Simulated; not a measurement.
# AlH3 (singlet): wave-function methods side by side at distance Al1–H3 = 2.889 Å, cc-pVDZ, part 2 of 2

Gaussian basis; cc-pVDZ, core rule «outside noble gas», up to 5 orbitals frozen. The steps go on from the part before.

### 13 CASSCF and MRCISD+Q(relaxed), 6 electrons in 7 orbitals

in.yaml reads:

```yaml
crystal:
  periodic: [false, false, false]
  atoms:
    - {symbol: Al, position_ang: [0.022247, -0.037701, 0.000077]}
    - {symbol: H, position_ang: [1.608023, -0.022650, -0.000006]}
    - {symbol: H, position_ang: [-1.445935, 2.450418, -0.005006]}
    - {symbol: H, position_ang: [-0.757606, -1.418546, 0.002950]}
basis:
  gaussian: {orbitals: cc-pVDZ}
correlation: {method: fic_mrcisd_q_relaxed, electrons: outside_noble_gas, active_space: {window: {electrons: 6, orbitals: 7}, shells: [{species: Al, l: s, shell: 3}, {species: Al, l: p, shell: 3}, {species: H, l: s, shell: 1}]}}
```

The run is started by

```sh
$ dft run in.yaml --threads 1 --pin off --events-out ev --progress --plain --max-ram 2393MiB
```

Standard output, cut to the lines that bear on the results:

```text
Functional definition: HF
  name "HF"
  cite "Fock, Z. Phys. 61, 126 (1930) doi:10.1007/BF01340294"
  parent pbe
[...]
589 factors; integrals over basis functions are off by at most 2.5e-7 eV
[...]
mean field -6626.19141806 eV, -243.5080432199 hartree, gradient 2.0e-6 eV, S^2 0.000000; 0 other end points of the search recorded, 0 dependent functions left out; unrestricted orbitals would lower it
reference -6626.19141806 eV, -243.5080432199 hartree; 8, 8 occupied and 25, 25 virtual orbitals, 589 factors
state -6628.34971173 eV, -243.5873590495 hartree
contracted CI cycle   1: correlation 0.00000000 eV, 0.0000000000 hartree, residual 8.18e0 eV
contracted CI cycle   2: correlation -1.16874676 eV, -0.0429506514 hartree, residual 1.95e0 eV
contracted CI cycle   3: correlation -1.23867949 eV, -0.0455206317 hartree, residual 7.12e-1 eV
contracted CI cycle   4: correlation -1.24848500 eV, -0.0458809777 hartree, residual 3.18e-1 eV
contracted CI cycle   5: correlation -1.25047413 eV, -0.0459540766 hartree, residual 1.39e-1 eV
contracted CI cycle   6: correlation -1.25093340 eV, -0.0459709546 hartree, residual 7.10e-2 eV
contracted CI cycle   7: correlation -1.25104963 eV, -0.0459752260 hartree, residual 3.65e-2 eV
contracted CI cycle   8: correlation -1.25107700 eV, -0.0459762316 hartree, residual 1.56e-2 eV
contracted CI cycle   9: correlation -1.25108241 eV, -0.0459764307 hartree, residual 7.55e-3 eV
contracted CI cycle  10: correlation -1.25108358 eV, -0.0459764737 hartree, residual 3.31e-3 eV
contracted CI cycle  11: correlation -1.25108384 eV, -0.0459764830 hartree, residual 1.54e-3 eV
contracted CI cycle  12: correlation -1.25108389 eV, -0.0459764850 hartree, residual 7.13e-4 eV
state -6628.34971173 eV, -243.5873590495 hartree; corrected -6629.63952293 eV, -243.6347587368 hartree
Total energy: -6629.63952293 eV, -243.6347587368 hartree
Checks for a lower state left out: starts, orbital_swaps
```

Wall time 1.3 s (1 thread of Arm Neoverse V2, shared host).

From the report: 321 determinants; active occupations 1.98, 1.97, 1.75, 0.25, 0.03, 0.02, 0.01.

### 14 CASSCF and NEVPT2, 6 electrons in 7 orbitals

in.yaml reads:

```yaml
crystal:
  periodic: [false, false, false]
  atoms:
    - {symbol: Al, position_ang: [0.022247, -0.037701, 0.000077]}
    - {symbol: H, position_ang: [1.608023, -0.022650, -0.000006]}
    - {symbol: H, position_ang: [-1.445935, 2.450418, -0.005006]}
    - {symbol: H, position_ang: [-0.757606, -1.418546, 0.002950]}
basis:
  gaussian: {orbitals: cc-pVDZ}
correlation: {method: sc_nevpt2, electrons: outside_noble_gas, active_space: {window: {electrons: 6, orbitals: 7}, shells: [{species: Al, l: s, shell: 3}, {species: Al, l: p, shell: 3}, {species: H, l: s, shell: 1}]}}
```

Same command.

Standard output:

```text
Functional definition: HF
  name "HF"
  cite "Fock, Z. Phys. 61, 126 (1930) doi:10.1007/BF01340294"
  parent pbe
  exchange = exact_x
  correlation = 0
589 factors; integrals over basis functions are off by at most 2.5e-7 eV
mean field evaluation 1: about -6625.2813 eV, gradient 1.1e1 eV
mean field evaluation 2: about -6625.2815 eV, gradient 1.1e1 eV
mean field evaluation 4: about -6626.1871 eV, gradient 7.2e-1 eV
mean field evaluation 8: about -6626.1914 eV, gradient 6.4e-5 eV
mean field -6626.19141806 eV, -243.5080432199 hartree, gradient 2.0e-6 eV, S^2 0.000000; 0 other end points of the search recorded, 0 dependent functions left out; unrestricted orbitals would lower it
reference -6626.19141806 eV, -243.5080432199 hartree; 8, 8 occupied and 25, 25 virtual orbitals, 589 factors
state -6628.34971173 eV, -243.5873590495 hartree
state -6628.34971173 eV, -243.5873590495 hartree; corrected -6629.20413799 eV, -243.6187586352 hartree
Total energy: -6629.20413799 eV, -243.6187586352 hartree
Checks for a lower state left out: starts, orbital_swaps
```

Run time: 0.66 s. Hardware: 1 thread of Arm Neoverse V2, shared host.

From the report: 321 determinants; active occupations 1.98, 1.97, 1.75, 0.25, 0.03, 0.02, 0.01.

### 15 Full CI

in.yaml: that of step 14 with these lines changed.

```diff
@@ -9,2 +9,2 @@
   gaussian: {orbitals: cc-pVDZ}
-correlation: {method: sc_nevpt2, electrons: outside_noble_gas, active_space: {window: {electrons: 6, orbitals: 7}, shells: [{species: Al, l: s, shell: 3}, {species: Al, l: p, shell: 3}, {species: H, l: s, shell: 1}]}}
+correlation: {method: fci, electrons: outside_noble_gas}
```

Same command.

Standard output:

```text
Functional definition: HF
  name "HF"
  cite "Fock, Z. Phys. 61, 126 (1930) doi:10.1007/BF01340294"
  parent pbe
  exchange = exact_x
  correlation = 0
589 factors; integrals over basis functions are off by at most 2.5e-7 eV
mean field evaluation 1: about -6625.2813 eV, gradient 1.1e1 eV
mean field evaluation 2: about -6625.2815 eV, gradient 1.1e1 eV
mean field evaluation 4: about -6626.1871 eV, gradient 7.2e-1 eV
mean field evaluation 8: about -6626.1914 eV, gradient 6.4e-5 eV
mean field -6626.19141806 eV, -243.5080432199 hartree, gradient 2.0e-6 eV, S^2 0.000000; 0 other end points of the search recorded, 0 dependent functions left out; unrestricted orbitals would lower it
mean field evaluation 16: about -6626.9241 eV, gradient 2.8e-1 eV
5 core orbitals not correlated: weight in the atoms' cores, before any rotation towards them, 1.000 or more for the frozen orbitals, at most 0.000 for the correlated occupied ones
reference -6626.19141806 eV, -243.5080432199 hartree; 3, 3 occupied and 25, 25 virtual orbitals, 589 factors
state -6629.62394736 eV, -243.6341863448 hartree
Total energy: -6629.62394736 eV, -243.6341863448 hartree
```

Wall time 8.5 s (1 thread of Arm Neoverse V2, shared host); peak memory 0.31 GiB.

From the report: 2,701,046 determinants, symmetry A1.

### 16 How many determinants matter

Natural occupations of the FCI state about the gap (report; correlated orbitals 1 to 10): 1.955, 1.948, 1.746, 0.247, 0.025, 0.018, 0.014, 0.008, 0.008, 0.007. The count of effectively unpaired electrons, Σ n²(2 − n)², is 0.41; a single determinant of this spin has 0.

### 17 The ladder

The yardstick is full CI for this spin, exact in this basis with these frozen cores. Rows without a time come out of other runs: HF, MP2 and CCSD of CCSD(T), CCSDT of CCSDT(Q), CASSCF and MRCISD of the multireference runs. The times of RCCSD(T), UCCSD(T) include forces.

Differences are taken before rounding.

```csv
method,energy from the lowest RHF (kJ/mol),from FCI (kJ/mol),time
RHF,0.0,+331.2,
UHF,-71.0,+260.2,
RMP2,-220.2,+111.0,
UMP2,-227.9,+103.3,
CISD,-297.2,+33.9,0.54 s
RCCSD,-319.7,+11.5,
UCCSD,-317.7,+13.5,
RCCSD(T),-328.3,+2.9,0.36 s
UCCSD(T),-325.4,+5.8,1.2 s
BCCD(T),-328.0,+3.2,0.3 s
RCCSDT,-330.7,+0.5,
UCCSDT,-330.6,+0.6,
RCCSDT(Q),-331.1,+0.1,0.75 s
UCCSDT(Q),-331.1,+0.1,3.8 s
RCCSDTQ,-331.2,0.0,8.5 s
CASSCF pair,-124.7,+206.4,
NEVPT2 pair,-275.1,+56.1,0.24 s
MRCISD pair,-322.5,+8.6,
MRCISD+Q pair,-333.0,-1.8,0.33 s
CASSCF valence,-208.2,+122.9,
NEVPT2 valence,-290.7,+40.5,0.66 s
MRCISD valence,-327.5,+3.7,
MRCISD+Q valence,-331.1,+0.1,1.1 s
MRCISD+Q(relaxed) valence,-332.7,-1.5,1.3 s
FCI,-331.2,0,8.5 s
```

Among the levels timed on like hardware and quicker than the yardstick, those that no quicker one beats, quickest first: NEVPT2 pair (0.24 s, +56.1 kJ/mol); BCCD(T) (0.3 s, +3.2 kJ/mol); MRCISD+Q pair (0.33 s, -1.8 kJ/mol); RCCSDT(Q) (0.75 s, +0.1 kJ/mol). Runs this short are mostly start-up, so their order is noise.

### 18 Results

This closing draws on all 2 parts.

| quantity | value |
| --- | --- |
| FCI below the RHF energy | -3.4325 eV |
| RMP2 from FCI | +111.0 kJ/mol |
| UMP2 from FCI | +103.3 kJ/mol |
| RCCSD from FCI | +11.5 kJ/mol |
| RCCSD(T) from FCI | +2.9 kJ/mol |
| UCCSD(T) from FCI | +5.8 kJ/mol |
| RCCSDT(Q) from FCI | +0.1 kJ/mol |
| UCCSDT(Q) from FCI | +0.1 kJ/mol |
| NEVPT2 pair from FCI | +56.1 kJ/mol |
| MRCISD+Q pair from FCI | -1.8 kJ/mol |
| NEVPT2 valence from FCI | +40.5 kJ/mol |
| levels within 1 kcal/mol (43 meV) | RCCSD(T), BCCD(T), RCCSDT, UCCSDT, RCCSDT(Q), UCCSDT(Q), RCCSDTQ, MRCISD+Q pair, MRCISD valence, MRCISD+Q valence, MRCISD+Q(relaxed) valence |
| T1 diagnostic | 0.041 |
| effectively unpaired electrons | 0.41 |

**Reading.** RCCSD(T) misses by +2.9 kJ/mol, 0.9 % of the correlation energy. CCSD(T) misses by +2.9 kJ/mol on the restricted determinant and by +5.8 kJ/mol on the unrestricted one; the two need not hold the same state or core. MRCISD+Q pair, MRCISD+Q(relaxed) valence fall below full CI: the +Q correction isn't variational, and the cores differ from full CI's. The occupations show some static correlation. Of the multireference levels listed MRCISD+Q valence comes nearest in total energy (+0.1 kJ/mol), which doesn't show that its space is the better one. These misses are within one basis, not against nature.
